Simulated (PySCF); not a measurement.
Method: TPSSh-D3(BJ)/def2-TZVP // PBE0-D3(BJ)/def2-SVP (PySCF 2.14.0).

```python
import json, numpy as np
from pyscf import gto, dft
from fastk import lowrank_exchange
atoms = """
C     -0.340013     0.036167     0.027003
O      0.940778     0.322064    -0.452764
H     -0.443584     0.189060     1.119606
H     -0.674528    -0.994999    -0.202522
H     -1.043591     0.723619    -0.465763
H      1.560939    -0.275911    -0.025561
"""
def scf(charge, spin, dm0=None):
    mol = gto.M(atom=atoms, basis='def2-tzvp', ecp={}, charge=charge, spin=spin, verbose=4, max_memory=10080)
    mf = dft.KS(mol, xc='tpssh').density_fit(auxbasis="def2-universal-jkfit")
    mf.disp = 'd3bj'
    mf.grids.level = 3
    mf.conv_tol = 1e-8
    mf.max_cycle = 60
    mf.kernel(dm0)
    if not mf.converged:
        mf = mf.newton().run(mf.mo_coeff, mf.mo_occ).undo_soscf()
    return mf
mf = scf(0, 0)
lowrank_exchange(mf)  # same exchange matrices as the stock routine, built faster for response steps
e, occ = np.ravel(mf.mo_energy), np.ravel(mf.mo_occ)
ev = 27.211386245988
occupied, empty = np.sort(e[occ > 0]) * ev, np.sort(e[occ == 0]) * ev
print("highest occupied levels (eV):", np.round(occupied[-6:], 3))
print("lowest empty levels (eV):", np.round(empty[:6], 3))
res = dict(converged=bool(mf.converged), energy=mf.e_tot, dispersion=float(mf.get_dispersion()) if mf.do_disp() else 0.0, nlc=bool(mf.do_nlc()), nao=mf.mol.nao, cycles=mf.cycles,
           occupied=occupied[-8:].tolist(), empty=empty[:8].tolist(), dipole=mf.dip_moment().tolist(), s2=float(mf.spin_square()[0]),
           mulliken=mf.mulliken_pop(verbose=3)[1].tolist(), meta_lowdin=mf.mulliken_meta(verbose=3)[1].tolist())
mf.grids = dft.gen_grid.Grids(mf.mol).set(level=2).build()  # coarser grid for the response steps
for singlet, n in ((True, 6), (False, 3)):
    td = mf.TDA(); td.singlet = singlet; td.nstates = n; td.conv_tol = 1e-4; td.kernel(); td.analyze(verbose=3)
    res["singlets" if singlet else "triplets"] = dict(e=(td.e * ev).tolist(), converged=np.ravel(td.converged).tolist(), f=td.oscillator_strength().tolist() if singlet else None)
dm = mf.make_rdm1()
res["vertical"] = []
for charge, spin in [(1, 1)]:
    ion = scf(charge, spin, np.array([dm / 2, dm / 2]) if dm.ndim == 2 else dm.sum(0))
    res["vertical"].append(dict(charge=charge, spin=spin, energy=ion.e_tot, converged=bool(ion.converged), s2=float(ion.spin_square()[0]), homo=float(np.ravel(ion.mo_energy)[np.ravel(ion.mo_occ) > 0].max() * ev)))
json.dump(res, open("result.json", "w"))
```

Output (fastk is a local helper that only speeds up exchange builds; the second block of atomic charges is the meta-Löwdin one):

```
nuclear repulsion = 40.4976660666393
number of shells = 38
number of NR pGTOs = 124
number of NR cGTOs = 86
basis = def2-tzvp
ecp = {}

******** <class 'pyscf.df.df_jk.DFRKS'> ********
method = DFRKS
initial guess = minao
damping factor = 0
level_shift factor = 0
DIIS = <class 'pyscf.scf.diis.CDIIS'>
diis_start_cycle = 1
diis_space = 8
diis_damp = 0
SCF conv_tol = 1e-08
SCF conv_tol_grad = None
SCF max_cycles = 60
direct_scf = False
XC library pyscf.dft.libxc version 7.1.2
    S. Lehtola, C. Steigemann, M. J. T. Oliveira, and M. A. L. Marques,  SoftwareX 7, 1–5 (2018)
XC functionals = tpssh
    V. N. Staroverov, G. E. Scuseria, J. Tao, and J. P. Perdew,  J. Chem. Phys. 119, 12129 (2003)
radial grids:
    Treutler-Ahlrichs [JCP 102, 346 (1995); DOI:10.1063/1.469408] (M4) radial grids

becke partition: Becke, JCP 88, 2547 (1988); DOI:10.1063/1.454033
grids dens level: 3
symmetrized grids: False
small_rho_cutoff = 0
Initial guess from minao.
tot grids = 67432
******** <class 'pyscf.df.df.DF'> ********
auxbasis = def2-universal-jkfit
Calc dispersion correction with DFTD3.
Parameters: xc=tpssh, version=d3bj, atm=False
init E= -115.764677355895
  HOMO = -0.355459094527866  LUMO = -0.00717987274137855  gap/eV = 9.47716
cycle= 1 E= -115.698536263684  delta_E= 0.0661  |g|= 0.651  |ddm|= 1.52
  HOMO = -0.109215938354669  LUMO = 0.0486898906849049  gap/eV = 4.29684
cycle= 2 E= -115.556494092986  delta_E= 0.142  |g|= 1.09  |ddm|= 1.15
  HOMO = -0.260104453523692  LUMO = 0.0271842801995348  gap/eV = 7.81752
cycle= 3 E= -115.773723210022  delta_E= -0.217  |g|= 0.0636  |ddm|= 0.807
  HOMO = -0.258024203812887  LUMO = 0.0288584693535014  gap/eV = 7.80648
cycle= 4 E= -115.774350885385  delta_E= -0.000628  |g|= 0.0304  |ddm|= 0.0459
  HOMO = -0.25596660043157  LUMO = 0.0297247441624329  gap/eV = 7.77406
cycle= 5 E= -115.774560559419  delta_E= -0.00021  |g|= 0.00667  |ddm|= 0.0202
  HOMO = -0.256551819027983  LUMO = 0.0294006279966332  gap/eV = 7.78116
cycle= 6 E= -115.77456993428  delta_E= -9.37e-06  |g|= 0.000415  |ddm|= 0.00393
  HOMO = -0.256571562402584  LUMO = 0.0294176185030892  gap/eV = 7.78216
cycle= 7 E= -115.774569971787  delta_E= -3.75e-08  |g|= 0.000122  |ddm|= 0.000426
  HOMO = -0.256583964357141  LUMO = 0.029407663224589  gap/eV = 7.78223
cycle= 8 E= -115.774569975726  delta_E= -3.94e-09  |g|= 1.58e-05  |ddm|= 0.000102
  HOMO = -0.256580023776074  LUMO = 0.0294099287628917  gap/eV = 7.78218
Extra cycle  E= -115.774569975731  delta_E= -5.17e-12  |g|= 1.6e-05  |ddm|= 2e-05
converged SCF energy = -115.774569975731
highest occupied levels (eV): [-18.001 -13.415 -11.439 -11.126  -8.669  -6.982]
lowest empty levels (eV): [0.8   1.903 3.156 3.263 3.837 5.946]
Calc dispersion correction with DFTD3.
Parameters: xc=tpssh, version=d3bj, atm=False
Dipole moment(X, Y, Z, Debye): -0.21727, -1.17699,  1.09203
 ** Mulliken atomic charges  **
charge of    0C =     -0.17780
charge of    1O =     -0.45394
charge of    2H =      0.10115
charge of    3H =      0.10115
charge of    4H =      0.12318
charge of    5H =      0.30627
 ** Mulliken atomic charges  **
charge of    0C =     -0.09449
charge of    1O =     -0.52913
charge of    2H =      0.08567
charge of    3H =      0.08567
charge of    4H =      0.11645
charge of    5H =      0.33583
tot grids = 43904

******** <class 'pyscf.tdscf.rks.TDA'> for <class 'pyscf.df.df_jk.DFRKS'> ********
nstates = 6 singlet
deg_eia_thresh = 1.000e-03
wfnsym = None
conv_tol = 0.0001
eigh lindep = 1e-12
eigh level_shift = 0
eigh max_cycle = 100

Excitation energies (eV)
[ 7.10377803  8.36354546  8.86517434  9.49596591  9.80486032 10.08834854]

** Singlet excitation energies and oscillator strengths **
Excited State   1:      7.10378 eV    174.53 nm  f=0.0002
Excited State   2:      8.36355 eV    148.24 nm  f=0.0580
Excited State   3:      8.86517 eV    139.86 nm  f=0.0029
Excited State   4:      9.49597 eV    130.57 nm  f=0.0148
Excited State   5:      9.80486 eV    126.45 nm  f=0.0520
Excited State   6:     10.08835 eV    122.90 nm  f=0.0083

******** <class 'pyscf.tdscf.rks.TDA'> for <class 'pyscf.df.df_jk.DFRKS'> ********
nstates = 3 triplet
deg_eia_thresh = 1.000e-03
wfnsym = None
conv_tol = 0.0001
eigh lindep = 1e-12
eigh level_shift = 0
eigh max_cycle = 100

Excitation energies (eV)
[6.74388057 7.99330488 8.39688001]

** Triplet excitation energies and oscillator strengths **
Excited State   1:      6.74388 eV    183.85 nm  f=0.0000
Excited State   2:      7.99330 eV    155.11 nm  f=0.0000
Excited State   3:      8.39688 eV    147.66 nm  f=0.0000

nuclear repulsion = 40.4976660666393
number of shells = 38
number of NR pGTOs = 124
number of NR cGTOs = 86
basis = def2-tzvp
ecp = {}

******** <class 'pyscf.df.df_jk.DFUKS'> ********
method = DFUKS
initial guess = minao
damping factor = 0
level_shift factor = 0
DIIS = <class 'pyscf.scf.diis.CDIIS'>
diis_start_cycle = 1
diis_space = 8
diis_damp = 0
SCF conv_tol = 1e-08
SCF conv_tol_grad = None
SCF max_cycles = 60
direct_scf = False
number electrons alpha = 9  beta = 8
XC library pyscf.dft.libxc version 7.1.2
    S. Lehtola, C. Steigemann, M. J. T. Oliveira, and M. A. L. Marques,  SoftwareX 7, 1–5 (2018)
XC functionals = tpssh
    V. N. Staroverov, G. E. Scuseria, J. Tao, and J. P. Perdew,  J. Chem. Phys. 119, 12129 (2003)
radial grids:
    Treutler-Ahlrichs [JCP 102, 346 (1995); DOI:10.1063/1.469408] (M4) radial grids

becke partition: Becke, JCP 88, 2547 (1988); DOI:10.1063/1.454033
grids dens level: 3
symmetrized grids: False
small_rho_cutoff = 0
tot grids = 67432
******** <class 'pyscf.df.df.DF'> ********
auxbasis = def2-universal-jkfit
Calc dispersion correction with DFTD3.
Parameters: xc=tpssh, version=d3bj, atm=False
init E= -115.774569975731
  alpha nocc = 9  HOMO = -0.256585054468569  LUMO = 0.0294082046382229
  beta  nocc = 8  HOMO = -0.318567460031264  LUMO = -0.256585054468569

WARN: HOMO -0.256585054468569 >= LUMO -0.256585054468569

cycle= 1 E= -115.300558940133  delta_E= 0.474  |g|= 0.427  |ddm|= 0.531
  alpha nocc = 9  HOMO = -0.694574636146865  LUMO = -0.282617081224895
  beta  nocc = 8  HOMO = -0.689108881554688  LUMO = -0.650506059761135
  HOMO = -0.689108881555  LUMO = -0.650506059761  gap/eV = 1.05044
cycle= 2 E= -115.090212682627  delta_E= 0.21  |g|= 0.884  |ddm|= 0.614
  alpha nocc = 9  HOMO = -0.675488388655326  LUMO = -0.232207974066696
  beta  nocc = 8  HOMO = -0.664172420803805  LUMO = -0.55747712079193
  HOMO = -0.664172420804  LUMO = -0.557477120792  gap/eV = 2.90333
cycle= 3 E= -115.375102597652  delta_E= -0.285  |g|= 0.131  |ddm|= 0.399
  alpha nocc = 9  HOMO = -0.64501831637053  LUMO = -0.220466050900043
  beta  nocc = 8  HOMO = -0.63525466464716  LUMO = -0.531713457263255
  HOMO = -0.635254664647  LUMO = -0.531713457263  gap/eV = 2.81750
cycle= 4 E= -115.382459233564  delta_E= -0.00736  |g|= 0.0323  |ddm|= 0.0818
  alpha nocc = 9  HOMO = -0.645813562164451  LUMO = -0.219235115617675
  beta  nocc = 8  HOMO = -0.636118102840527  LUMO = -0.525313828317596
  HOMO = -0.636118102841  LUMO = -0.525313828318  gap/eV = 3.01514
cycle= 5 E= -115.383019435196  delta_E= -0.00056  |g|= 0.00728  |ddm|= 0.0218
  alpha nocc = 9  HOMO = -0.645552545127446  LUMO = -0.219986620276757
  beta  nocc = 8  HOMO = -0.63600410307339  LUMO = -0.525058494631754
  HOMO = -0.636004103073  LUMO = -0.525058494632  gap/eV = 3.01898
cycle= 6 E= -115.383042463238  delta_E= -2.3e-05  |g|= 0.00375  |ddm|= 0.00526
  alpha nocc = 9  HOMO = -0.645797147192934  LUMO = -0.220151466301878
  beta  nocc = 8  HOMO = -0.636261222751735  LUMO = -0.525115561203581
  HOMO = -0.636261222752  LUMO = -0.525115561204  gap/eV = 3.02443
cycle= 7 E= -115.383049071532  delta_E= -6.61e-06  |g|= 0.000497  |ddm|= 0.00224
  alpha nocc = 9  HOMO = -0.645778267632887  LUMO = -0.220231097954528
  beta  nocc = 8  HOMO = -0.636239121359527  LUMO = -0.525134653760258
  HOMO = -0.63623912136  LUMO = -0.52513465376  gap/eV = 3.02331
cycle= 8 E= -115.383049244826  delta_E= -1.73e-07  |g|= 8.77e-05  |ddm|= 0.000507
  alpha nocc = 9  HOMO = -0.645787701491912  LUMO = -0.220219059776348
  beta  nocc = 8  HOMO = -0.636240458443087  LUMO = -0.525130227911458
  HOMO = -0.636240458443  LUMO = -0.525130227911  gap/eV = 3.02346
cycle= 9 E= -115.383049250368  delta_E= -5.54e-09  |g|= 3.01e-05  |ddm|= 9.1e-05
  alpha nocc = 9  HOMO = -0.645782211479398  LUMO = -0.220225541731384
  beta  nocc = 8  HOMO = -0.636235271559869  LUMO = -0.525133813887532
  HOMO = -0.63623527156  LUMO = -0.525133813888  gap/eV = 3.02322
Extra cycle  E= -115.383049250144  delta_E= 2.24e-10  |g|= 4.47e-05  |ddm|= 4.07e-05
converged SCF energy = -115.383049250144  <S^2> = 0.75467451  2S+1 = 2.0046691
```

Cost: around 120 core-seconds (rough).
